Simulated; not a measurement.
Problem. HgSe (zinc blende, F-43m) is relaxed with DFT-LDA with PAW potentials. What lattice parameters of the conventional cell result?

Solution. a = 6.063 Å.

Problem. Is it a metal or does it have a gap at this level?

Solution. No gap at this level.

Measured, for comparison: a (Å) 6.085 [room temperature; 293 K; as given in arXiv:0908.2634] against 6.063. The calculation is for a static lattice.

Symmetry was held in the LDA relaxation; phonons on a q-mesh show no instability. Scalar-relativistic: spin–orbit coupling is off unless named, which matters more the heavier the elements.

Potentials: the later of the program's two PAW sets.
